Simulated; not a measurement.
**The cluster Cu₂F₂−: the relaxed shape and its frontier levels**

What does the cluster Cu₂F₂− look like as a doublet, and where do its frontier electrons sit?

The runs use an electronic-structure code, Gaussian basis; UKS PBE0-D4/def2-TZVPD.

Plan: a search for the lowest solution at PBE0-D4/def2-SVP; a single point at PBE0-D4/def2-TZVPD.

**1. The geometry**

The doublet was relaxed beforehand with PBE0-D4/def2-SVPD. At that level it is the lowest of the isomers that a small search found.

4 atoms, charge -1, spin multiplicity 2.

Atoms are counted from 1 here; the program's logs count them from 0.

Bond lengths: Cu1–F3 1.980 Å, Cu2–F3 1.869 Å, Cu2–F4 1.809 Å. Angles: F3–Cu2–F4 175.0°, Cu1–F3–Cu2 84.8°.

No spin-orbit coupling is included. The ion is computed in the gas phase, without counter-ions or solvent.

Bonds by kind at the end (by distance):

| bond | count | shortest (Å) | longest (Å) |
| --- | --- | --- | --- |
| Cu–F | 3 | 1.809 | 1.980 |

**2. Searching for the lowest solution, PBE0-D4/def2-SVP**

start.molden holds the orbitals of an earlier run on this state, given as this run's starting guess.

Contents of in.yaml:

```yaml
crystal:
  periodic: [false, false, false]
  atoms:
    - {symbol: Cu, position_ang: [1.796633, -0.793619, -0.092383]}
    - {symbol: Cu, position_ang: [-0.554311, 0.300259, 0.027815]}
    - {symbol: F, position_ang: [-0.049966, -1.499409, 0.022411]}
    - {symbol: F, position_ang: [-1.192346, 1.992769, 0.042156]}
basis:
  gaussian: {orbitals: def2-SVP, initial_orbitals: start.molden}
total_charge: -1
magnetization: {spin_polarized: true, initial_magnetization: 1}
hamiltonian: {xc: pbe0, dispersion: d4}
output: {orbitals: {seedname: orbitals}}
```

The run is started by

```bash
dft run in.yaml --threads 4 --pin off --events-out ev --progress --plain --max-ram 3916MiB
```

Log:

```text
Functional definition: PBE0
  name "PBE0"
  cite "Adamo & Barone, J. Chem. Phys. 110, 6158 (1999) doi:10.1063/1.478522"
  cite "Perdew, Burke & Ernzerhof, Phys. Rev. Lett. 77, 3865 (1996) doi:10.1103/PhysRevLett.77.3865"
  parent pbe
  parameter a = 0.25
  parameter kappa = 0.804
  parameter beta = 0.06672455060314922
  exchange = (1 - a)*pbe_x(kappa = kappa, mu = beta*pi^2/3) + a*exact_x
  correlation = pbe_c(beta = beta)
957 factors; integrals over basis functions are off by at most 8.0e-4 eV
mean field evaluation 1: about -94681.8215 eV, gradient 8.1e0 eV
mean field evaluation 2: about -94682.1319 eV, gradient 3.0e-1 eV
mean field evaluation 4: about -94682.2747 eV, gradient 4.6e-2 eV
mean field evaluation 8: about -94682.2747 eV, gradient 2.1e-5 eV
mean field evaluation 16: about -94682.2645 eV, gradient 1.1e0 eV
mean field evaluation 32: about -94682.2747 eV, gradient 9.5e-5 eV
mean field -94682.27474363 eV, -3479.5094188774 hartree, gradient 2.1e-5 eV, S^2 0.755759; 3 other end points of the search recorded, 0 dependent functions left out
reference -94682.27478462 eV, -3479.5094203839 hartree; 39, 38 occupied and 51, 52 virtual orbitals, 957 factors
Total energy: -94682.34482440 eV, -3479.5119942983 hartree
```

It took 4.4 s on 4 threads of Arm Neoverse V2, shared host.

HOMO 0.19 eV, LUMO 2.63 eV (over both spins); ⟨S²⟩ 0.756 (pure: 0.75). Doubts: highest occupied level lies above zero.

**3. Single point, PBE0-D4/def2-TZVPD**

Edit in.yaml of step 2 so:

```diff
@@ -8,3 +8,3 @@
 basis:
-  gaussian: {orbitals: def2-SVP, initial_orbitals: start.molden}
+  gaussian: {orbitals: def2-TZVPD, initial_orbitals: start.molden}
 total_charge: -1
@@ -12,2 +12,3 @@
 hamiltonian: {xc: pbe0, dispersion: d4}
+scf: {omitted_lower_state_checks: [starts]}
 output: {orbitals: {seedname: orbitals}}
```

The command is unchanged.

Log:

```text
Functional definition: PBE0
  name "PBE0"
  cite "Adamo & Barone, J. Chem. Phys. 110, 6158 (1999) doi:10.1063/1.478522"
  cite "Perdew, Burke & Ernzerhof, Phys. Rev. Lett. 77, 3865 (1996) doi:10.1103/PhysRevLett.77.3865"
  parent pbe
  parameter a = 0.25
  parameter kappa = 0.804
  parameter beta = 0.06672455060314922
  exchange = (1 - a)*pbe_x(kappa = kappa, mu = beta*pi^2/3) + a*exact_x
  correlation = pbe_c(beta = beta)
these checks for a lower state are left out or cut short: starts
1490 factors; their error is unknown
mean field evaluation 1: about -94697.6299 eV, gradient 1.4e2 eV
mean field evaluation 2: about -94702.1057 eV, gradient 7.1e0 eV
mean field evaluation 4: about -94702.8514 eV, gradient 1.3e-1 eV
mean field evaluation 8: about -94703.0952 eV, gradient 2.1e-5 eV
mean field -94703.09518226 eV, -3480.2745558845 hartree, gradient 2.5e-5 eV, S^2 0.756298; 0 other end points of the search recorded, 0 dependent functions left out
reference -94703.09521640 eV, -3480.2745571392 hartree; 39, 38 occupied and 137, 138 virtual orbitals, 1490 factors
Total energy: -94703.16525618 eV, -3480.2771310536 hartree
Checks for a lower state left out: starts
```

Wall time 6.5 s (4 threads of Arm Neoverse V2, shared host); peak memory 0.65 GiB.

HOMO -0.36 eV, LUMO 2.13 eV (over both spins); ⟨S²⟩ 0.756 (pure: 0.75).

Mulliken charges, from this run's orbitals:

| atom | value (e) |
| --- | --- |
| Cu1 | 0.09 |
| Cu2 | 0.11 |
| F3 | -0.54 |
| F4 | -0.67 |

Mulliken spin populations:

| atom | value (e) |
| --- | --- |
| Cu1 | 0.84 |
| Cu2 | 0.21 |
| F3 | -0.06 |
| F4 | 0.00 |

Largest Mayer bond orders: Cu1–Cu2 0.62; Cu2–F4 0.49; Cu2–F3 0.22.

The fields below are evaluated on a grid from the run's orbitals.

Frontier orbitals at PBE0-D4/def2-TZVPD (alpha spin), with the share of their density that lies nearest to each atom:

| orbital | energy (eV) | lies on |
| --- | --- | --- |
| HOMO | -0.36 | Cu1 84 %; Cu2 8 %; F3 7 % |
| LUMO | 3.24 | Cu1 51 %; Cu2 25 %; F4 15 % |

ELF in a plane through or near 4 of the atoms.

Ten even steps from '0' (0.00) to '9' (0.85):
```
5678876776531000000000000000
4577888876553200000000000000
3467887655443200000000000000
1257765433332200000000000000
0156543211222100000000000000
0255331133212110001232100000
0244321277421211113565310000
0133221475731221117999630000
0122221378521122118969741000
0011121122111167528859851000
0011111012462187825999741000
0000000169896167732577420000
0000000279748335321244210000
0000000279988311211001000000
0000000158996311221000000000
0000000024552100110000000000
0000000011221000000000000000
0000000000000000000000000000
0000000000000000000000000000
0000000000000000000000000000
```
The map spans 9.8 Å across and 7.1 Å up, centred on the molecule. Atoms in the plane (x, y in Å): Cu1 (-1.7, 0.9), Cu2 (0.6, -0.3), F3 (-1.2, -1.0), F4 (2.3, 0.3).

On the surface of density 0.002 e/bohr³ the electrostatic potential runs from -5.77 V near F4 to -3.65 V near Cu2.

The spin density lies nearest to Cu1 81 %; Cu2 11 %; F3 7 %.

**4. Outcome**

| quantity | value |
| --- | --- |
| point group | Cs |
| commonest bond | Cu–F, 3 of mean length 1.886 Å |
| HOMO, LUMO at PBE0-D4/def2-TZVPD (over both spins) | -0.36, 2.13 eV |
| ⟨S²⟩ | 0.756 |

In words: No usable vibrations, so a minimum isn't proven. The alpha HOMO lies nearest to Cu1 84 %; Cu2 8 % and the alpha LUMO to Cu1 51 %; Cu2 25 % (shares on a coarse grid); over both spins the LUMO of beta spin, not drawn, take the frontier's place. Whether this spin is the lowest isn't tested here.

The anion's highest level is positive in at least one run, so there the basis alone may hold the extra electron.
